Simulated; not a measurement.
# CH₂Li (doublet): one geometry, many settings at distance C1–H3 = 1.226 Å

What do other methods and options give for CH₂Li (doublet) at this geometry, and how long do they take?

Computed with an electronic-structure code, Gaussian basis. Level: the settings change from run to run.

40 further runs of the same task are left out: 22 for a known fault of the program, 17 that didn't finish, 1 set aside as unsound or not needed.

## Step 1: The geometry

The geometry derives from a PBE0/def2-TZVP stationary point (not a proven minimum). One bond is set to the value named and the two fragments are kept rigid.

4 atoms, charge 0, spin multiplicity 2.

Atoms are counted from 1 here; the program's logs count them from 0.

Bond lengths: C1–Li2 1.909 Å, C1–H3 1.226 Å, C1–H4 1.100 Å. Angles: Li2–C1–H3 127.2°, Li2–C1–H4 127.2°, H3–C1–H4 105.6°.

## Step 2: MP2 on UHF/6-31G

in.yaml reads:

```yaml
crystal:
  periodic: [false, false, false]
  atoms:
    - {symbol: C, position_ang: [0.000000, -0.004825, 0.564348]}
    - {symbol: Li, position_ang: [0.000000, -0.004825, -1.344667]}
    - {symbol: H, position_ang: [0.000000, 0.971713, 1.305596]}
    - {symbol: H, position_ang: [0.000000, -0.880985, 1.229403]}
basis:
  gaussian: {orbitals: 6-31G}
magnetization: {spin_polarized: true, initial_magnetization: 1}
correlation: {method: mp2, electrons: valence}
```

Started as:

```
> dft run in.yaml --threads 1 --pin off --events-out ev --progress --plain --max-ram 2393MiB
```

Log:

```text
Functional definition: HF
  name "HF"
  cite "Fock, Z. Phys. 61, 126 (1930) doi:10.1007/BF01340294"
  parent pbe
  exchange = exact_x
  correlation = 0
317 factors; integrals over basis functions are off by at most 2.8e-4 eV
mean field evaluation 1: about -1260.8364 eV, gradient 1.3e1 eV
mean field evaluation 2: about -1260.8502 eV, gradient 1.3e1 eV
mean field evaluation 4: about -1261.8999 eV, gradient 8.9e-1 eV
mean field evaluation 8: about -1261.9135 eV, gradient 1.3e-3 eV
mean field -1261.91346519 eV, -46.3744644901 hartree, gradient 4.0e-6 eV, S^2 0.761914; 0 other end points of the search recorded, 0 dependent functions left out
1 core orbitals not correlated: weight in the atoms' cores, before any rotation towards them, 1.000 or more for the frozen orbitals, at most 0.000 for the correlated occupied ones
reference -1261.91346519 eV, -46.3744644901 hartree; 5, 4 occupied and 16, 17 virtual orbitals, 317 factors
second order -2.21039434 eV of doubles, -0.00000000 eV of singles
Total energy: -1264.12385953 eV, -46.4556949839 hartree
```

Run time: 0.12 s. Hardware: 1 thread of Arm Neoverse V1, shared host.

From the report: ⟨S²⟩ of the determinant 0.762 (pure doublet: 0.75).

## Step 3: CASSCF(1,4)/6-31G

in.yaml: that of step 2 with these lines changed.

```diff
@@ -9,3 +9,3 @@
   gaussian: {orbitals: 6-31G}
-magnetization: {spin_polarized: true, initial_magnetization: 1}
-correlation: {method: mp2, electrons: valence}
+magnetization: {spin_polarized: false, initial_magnetization: 1}
+correlation: {active_space: {window: {electrons: 1, orbitals: 4}, states: [{multiplicity: 2, weights: [1, 1, 1, 1]}], root: 0}}
```

The command is unchanged.

Log:

```text
Functional definition: HF
  name "HF"
  cite "Fock, Z. Phys. 61, 126 (1930) doi:10.1007/BF01340294"
  parent pbe
  exchange = exact_x
  correlation = 0
498 factors; integrals over basis functions are off by at most 1.6e-7 eV
mean field evaluation 1: about -1260.8815 eV, gradient 1.7e1 eV
mean field evaluation 2: about -1260.8955 eV, gradient 1.7e1 eV
mean field evaluation 4: about -1261.6571 eV, gradient 6.8e0 eV
mean field evaluation 8: about -1261.8554 eV, gradient 4.7e-2 eV
mean field -1261.85487916 eV, -46.3723114932 hartree, gradient 3.4e-6 eV, S^2 0.750000; 0 other end points of the search recorded, 0 dependent functions left out
reference -1261.85487916 eV, -46.3723114932 hartree; 6, 5 occupied and 16, 17 virtual orbitals, 498 factors
state -1261.30299668 eV, -46.3520301862 hartree
state -1259.49291285 eV, -46.2855108324 hartree
state -1258.10207393 eV, -46.2343984448 hartree
state -1257.47189436 eV, -46.2112397726 hartree
Total energy: -1261.30299668 eV, -46.3520301862 hartree
```

Run time: 0.21 s. Hardware: 1 thread of Arm Neoverse V1, shared host.

From the report: 4 determinants; active occupations (of the averaged states) 0.25, 0.25, 0.25, 0.25.

## Step 4: CCSD(T) on ROHF/def2-mTZVP

in.yaml: that of step 3 with these lines changed.

```diff
@@ -8,4 +8,4 @@
 basis:
-  gaussian: {orbitals: 6-31G}
+  gaussian: {orbitals: def2-mTZVP}
 magnetization: {spin_polarized: false, initial_magnetization: 1}
-correlation: {active_space: {window: {electrons: 1, orbitals: 4}, states: [{multiplicity: 2, weights: [1, 1, 1, 1]}], root: 0}}
+correlation: {method: ccsd_t, electrons: outside_noble_gas}
```

Same command.

Log, shortened:

```text
Functional definition: HF
  name "HF"
  cite "Fock, Z. Phys. 61, 126 (1930) doi:10.1007/BF01340294"
  parent pbe
[...]
348 factors; integrals over basis functions are off by at most 1.2e-3 eV
[...]
mean field -1262.51790353 eV, -46.3966771894 hartree, gradient 2.7e-6 eV, S^2 0.750000; 2 other end points of the search recorded, 0 dependent functions left out
determinant -1262.51790353 eV, -46.3966771894 hartree, with singles and doubles -1266.47803568 eV, -46.5422093615 hartree
determinant -1260.32215368 eV, -46.3159848707 hartree, with singles and doubles -1263.89717441 eV, -46.4473644593 hartree
determinant -1259.66928764 eV, -46.2919924864 hartree, with singles and doubles -1263.73629820 eV, -46.4414523676 hartree
2 core orbitals not correlated: weight in the atoms' cores, before any rotation towards them, 1.000 or more for the frozen orbitals, at most 0.000 for the correlated occupied ones
reference -1262.51790353 eV, -46.3966771894 hartree; 4, 3 occupied and 27, 28 virtual orbitals, 348 factors
second order -3.38973350 eV of doubles, -0.05406225 eV of singles
cycle   1  -3.94847685 eV  change   -6.4e-2 eV  update   1.8e-2
[...]
cycle   9  -3.95929637 eV  change   -6.1e-7 eV  update   8.6e-6
perturbative correction -0.11294813 eV, -0.0041507674 hartree
Total energy: -1266.59014804 eV, -46.5463294148 hartree
```

It took 0.69 s on 1 thread of Arm Neoverse V1, shared host.

From the report: correlation -4.0722 eV; T1 0.019; largest double amplitude 0.04.

## Step 5: CCSDT(Q)/B on ROHF/STO-3G

in.yaml: that of step 4 with these lines changed.

```diff
@@ -8,4 +8,5 @@
 basis:
-  gaussian: {orbitals: def2-mTZVP}
+  gaussian: {orbitals: STO-3G}
 magnetization: {spin_polarized: false, initial_magnetization: 1}
-correlation: {method: ccsd_t, electrons: outside_noble_gas}
+correlation: {method: ccsdt_q_b, electrons: outside_noble_gas}
+scf: {omitted_lower_state_checks: [cluster_reference]}
```

Launched as before.

Log, shortened:

```text
Functional definition: HF
  name "HF"
  cite "Fock, Z. Phys. 61, 126 (1930) doi:10.1007/BF01340294"
  parent pbe
[...]
185 factors; integrals over basis functions are off by at most 2.4e-7 eV
[...]
mean field -1245.63879235 eV, -45.7763812947 hartree, gradient 1.2e-6 eV, S^2 0.750000; 3 other end points of the search recorded, 0 dependent functions left out
2 core orbitals not correlated: weight in the atoms' cores, before any rotation towards them, 1.000 or more for the frozen orbitals, at most 0.000 for the correlated occupied ones
reference -1245.63879235 eV, -45.7763812947 hartree; 4, 3 occupied and 6, 7 virtual orbitals, 185 factors
second order -1.56582006 eV of doubles, -0.03467663 eV of singles
cycle   1  -1.95916435 eV  change   -3.6e-1 eV  update   7.1e-2
[...]
cycle  20  -2.27590956 eV  change    4.8e-7 eV  update   8.3e-7
perturbative correction -0.00217509 eV, -0.0000799331 hartree
Total energy: -1247.91687700 eV, -45.8600993614 hartree
Checks for a lower state left out: cluster_reference
```

Wall time 1.3 s (1 thread of Arm Neoverse V1, shared host).

From the report: correlation -2.2781 eV; T1 0.033; largest double amplitude 0.07.

## Step 6: NEVPT4(SD)(5,6)/def2-SVP

in.yaml: that of step 5 with these lines changed.

```diff
@@ -8,5 +8,5 @@
 basis:
-  gaussian: {orbitals: STO-3G}
+  gaussian: {orbitals: def2-SVP}
 magnetization: {spin_polarized: false, initial_magnetization: 1}
-correlation: {method: ccsdt_q_b, electrons: outside_noble_gas}
-scf: {omitted_lower_state_checks: [cluster_reference]}
+correlation: {method: fic_nevpt4_sd, electrons: outside_noble_gas, active_space: {window: {electrons: 5, orbitals: 6}, states: [{multiplicity: 2, weights: [1, 1, 0.5, 1]}], root: 3}}
+accuracy: high
```

Same command.

Log, shortened:

```text
Functional definition: HF
  name "HF"
  cite "Fock, Z. Phys. 61, 126 (1930) doi:10.1007/BF01340294"
  parent pbe
[...]
763 factors; integrals over basis functions are off by at most 3.4e-9 eV
[...]
mean field -1261.34805182 eV, -46.3536859320 hartree, gradient 1.2e-8 eV, S^2 0.750000; 0 other end points of the search recorded, 0 dependent functions left out
reference -1261.34805182 eV, -46.3536859320 hartree; 6, 5 occupied and 27, 28 virtual orbitals, 763 factors
state -1262.25634502 eV, -46.3870650912 hartree
state -1260.11195537 eV, -46.3082602251 hartree
state -1258.94236643 eV, -46.2652786245 hartree
state -1258.80740090 eV, -46.2603187329 hartree
state -1262.25634502 eV, -46.3870650912 hartree; corrected -1265.51407623 eV, -46.5067845051 hartree
state -1260.11195537 eV, -46.3082602251 hartree; corrected -1262.88796862 eV, -46.4102768307 hartree
state -1258.94236643 eV, -46.2652786245 hartree; corrected -1262.04624239 eV, -46.3793439622 hartree
state -1258.80740090 eV, -46.2603187329 hartree; corrected -1262.79377836 eV, -46.4068154022 hartree
an earlier search ended where averaged states of different weights were degenerate, so these states were given the mean of their weights and the orbitals were optimised with it; in the result, neighbours among these states lie up to 1.3e-1 eV apart
Total energy: -1262.79377836 eV, -46.4068154022 hartree
```

It took 3.4 s on 1 thread of Arm Neoverse V1, shared host.

From the report: 150 determinants; active occupations (of the averaged states) 1.97, 1.54, 0.94, 0.50, 0.03, 0.02.

## Step 7: MP2 on UHF/6-31G

in.yaml reads:

```yaml
crystal:
  periodic: [false, false, false]
  atoms:
    - {symbol: C, position_ang: [0.000000, -0.004825, 0.564348]}
    - {symbol: Li, position_ang: [0.000000, -0.004825, -1.344667]}
    - {symbol: H, position_ang: [0.000000, 0.971713, 1.305596]}
    - {symbol: H, position_ang: [0.000000, -0.880985, 1.229403]}
basis:
  gaussian: {orbitals: 6-31G}
magnetization: {spin_polarized: true, initial_magnetization: 1}
correlation: {method: mp2, electrons: outside_noble_gas}
```

The command is unchanged.

Log:

```text
Functional definition: HF
  name "HF"
  cite "Fock, Z. Phys. 61, 126 (1930) doi:10.1007/BF01340294"
  parent pbe
  exchange = exact_x
  correlation = 0
317 factors; integrals over basis functions are off by at most 2.8e-4 eV
mean field evaluation 1: about -1260.8364 eV, gradient 1.3e1 eV
mean field evaluation 2: about -1260.8502 eV, gradient 1.3e1 eV
mean field evaluation 4: about -1261.8999 eV, gradient 8.9e-1 eV
mean field evaluation 8: about -1261.9135 eV, gradient 1.3e-3 eV
mean field -1261.91346519 eV, -46.3744644901 hartree, gradient 4.0e-6 eV, S^2 0.761914; 0 other end points of the search recorded, 0 dependent functions left out
2 core orbitals not correlated: weight in the atoms' cores, before any rotation towards them, 1.000 or more for the frozen orbitals, at most 0.000 for the correlated occupied ones
reference -1261.91346519 eV, -46.3744644901 hartree; 4, 3 occupied and 16, 17 virtual orbitals, 317 factors
second order -2.20052828 eV of doubles, -0.00000000 eV of singles
Total energy: -1264.11399348 eV, -46.4553324130 hartree
```

Wall time 0.12 s (1 thread of Arm Neoverse V1, shared host).

From the report: ⟨S²⟩ of the determinant 0.762 (pure doublet: 0.75).

## Step 8: NEVPT2(3,2)/cc-pVDZ

in.yaml: that of step 7 with these lines changed.

```diff
@@ -8,4 +8,5 @@
 basis:
-  gaussian: {orbitals: 6-31G}
-magnetization: {spin_polarized: true, initial_magnetization: 1}
-correlation: {method: mp2, electrons: outside_noble_gas}
+  gaussian: {orbitals: cc-pVDZ}
+magnetization: {spin_polarized: false, initial_magnetization: 1}
+correlation: {method: sc_nevpt2, electrons: all, active_space: {window: {electrons: 3, orbitals: 2}}}
+accuracy: high
```

The command is unchanged.

Log:

```text
Functional definition: HF
  name "HF"
  cite "Fock, Z. Phys. 61, 126 (1930) doi:10.1007/BF01340294"
  parent pbe
  exchange = exact_x
  correlation = 0
817 factors; integrals over basis functions are off by at most 3.4e-9 eV
mean field evaluation 1: about -1261.1956 eV, gradient 1.9e1 eV
mean field evaluation 2: about -1261.2104 eV, gradient 1.9e1 eV
mean field evaluation 4: about -1262.1424 eV, gradient 6.8e0 eV
mean field evaluation 8: about -1262.3437 eV, gradient 2.7e-1 eV
mean field evaluation 16: about -1262.3438 eV, gradient 3.1e-8 eV
mean field -1262.34377951 eV, -46.3902782498 hartree, gradient 3.1e-8 eV, S^2 0.750000; 0 other end points of the search recorded, 0 dependent functions left out
reference -1262.34377951 eV, -46.3902782498 hartree; 6, 5 occupied and 32, 33 virtual orbitals, 817 factors
state -1262.34377951 eV, -46.3902782498 hartree
state -1262.34377951 eV, -46.3902782498 hartree; corrected -1266.04654079 eV, -46.5263522169 hartree
WARN: 1 active orbitals are nearly empty or full. The corrections depend on them more than the energy does, and are more stable in an active space without them
Total energy: -1266.04654079 eV, -46.5263522169 hartree
```

It took 0.87 s on 1 thread of Arm Neoverse V1, shared host.

From the report: 1 determinant; active occupations 2.00, 1.00. The report marks this result as in doubt.

## Step 9: MRCISD+Q(5,7)/6-31G

in.yaml: that of step 8 with these lines changed.

```diff
@@ -8,5 +8,5 @@
 basis:
-  gaussian: {orbitals: cc-pVDZ}
+  gaussian: {orbitals: 6-31G}
 magnetization: {spin_polarized: false, initial_magnetization: 1}
-correlation: {method: sc_nevpt2, electrons: all, active_space: {window: {electrons: 3, orbitals: 2}}}
+correlation: {method: fic_mrcisd_q, electrons: outside_noble_gas, active_space: {window: {electrons: 5, orbitals: 7}}}
 accuracy: high
```

Launched as before.

Log, shortened:

```text
Functional definition: HF
  name "HF"
  cite "Fock, Z. Phys. 61, 126 (1930) doi:10.1007/BF01340294"
  parent pbe
[...]
534 factors; integrals over basis functions are off by at most 3.4e-9 eV
[...]
mean field -1261.85487917 eV, -46.3723114936 hartree, gradient 3.5e-8 eV, S^2 0.750000; 0 other end points of the search recorded, 0 dependent functions left out
reference -1261.85487917 eV, -46.3723114936 hartree; 6, 5 occupied and 16, 17 virtual orbitals, 534 factors
state -1263.40072806 eV, -46.4291203925 hartree
contracted CI cycle   1: correlation 0.00000000 eV, 0.0000000000 hartree, residual 8.20e0 eV
contracted CI cycle   2: correlation -1.14784913 eV, -0.0421826776 hartree, residual 1.83e0 eV
contracted CI cycle   3: correlation -1.21485743 eV, -0.0446451870 hartree, residual 5.43e-1 eV
contracted CI cycle   4: correlation -1.22064734 eV, -0.0448579625 hartree, residual 1.82e-1 eV
[...]
contracted CI cycle   6: correlation -1.22137749 eV, -0.0448847950 hartree, residual 2.39e-2 eV
contracted CI cycle   7: correlation -1.22138881 eV, -0.0448852111 hartree, residual 8.41e-3 eV
contracted CI cycle   8: correlation -1.22139018 eV, -0.0448852612 hartree, residual 3.09e-3 eV
contracted CI cycle   9: correlation -1.22139037 eV, -0.0448852682 hartree, residual 1.08e-3 eV
contracted CI cycle  10: correlation -1.22139039 eV, -0.0448852689 hartree, residual 3.77e-4 eV
contracted CI cycle  11: correlation -1.22139039 eV, -0.0448852691 hartree, residual 1.32e-4 eV
contracted CI cycle  12: correlation -1.22139039 eV, -0.0448852691 hartree, residual 4.44e-5 eV
contracted CI cycle  13: correlation -1.22139039 eV, -0.0448852691 hartree, residual 1.65e-5 eV
contracted CI cycle  14: correlation -1.22139039 eV, -0.0448852691 hartree, residual 5.95e-6 eV
state -1263.40072806 eV, -46.4291203925 hartree; corrected -1264.65488354 eV, -46.4752097562 hartree
Total energy: -1264.65488354 eV, -46.4752097562 hartree
```

Run time: 2.8 s. Hardware: 1 thread of Arm Neoverse V1, shared host.

From the report: 370 determinants; active occupations 1.97, 1.96, 0.99, 0.03, 0.03, 0.01, 0.00.

## Step 10: The runs in one table

Where basis and cores are those of an earlier FCI/6-31G run (-1264.6574 eV), and the state is the same kind, the miss against it is given. † marks a result that the program doubts.

```tsv
level	correlated	functions	energy (eV)	from FCI (meV)	time
MP2 on UHF/6-31G	valence	22	-1264.1239		0.12 s
CASSCF(1,4)/6-31G (lowest root of an average)		22	-1261.3030		0.21 s
CCSD(T) on ROHF/def2-mTZVP	outside noble gas	33	-1266.5901		0.69 s
CCSDT(Q)/B on ROHF/STO-3G	outside noble gas	12	-1247.9169		1.3 s
NEVPT4(SD)(5,6)/def2-SVP (excited root 3 of an average)	outside noble gas	33	-1262.7938		3.4 s
MP2 on UHF/6-31G	outside noble gas	22	-1264.1140	543.4	0.12 s
NEVPT2(3,2)/cc-pVDZ †	all	38	-1266.0465		0.87 s
MRCISD+Q(5,7)/6-31G	outside noble gas	22	-1264.6549	2.5	2.8 s
```

## Step 11: Summary of results

| quantity | value |
| --- | --- |
| runs | 8 |
| quickest | MP2 on UHF/6-31G, 0.12 s |
| slowest | NEVPT4(SD)(5,6)/def2-SVP (excited root 3 of an average), 3.4 s |

What this shows: Total energies in different bases, with other cores or another treatment of relativity can't be set against each other. NEVPT4(SD)(5,6)/def2-SVP (excited root 3 of an average) took 29 times as long as MP2 on UHF/6-31G; the jobs differ in more than the method. Among the correlated runs with a miss given, it spans +3 to +543 meV.
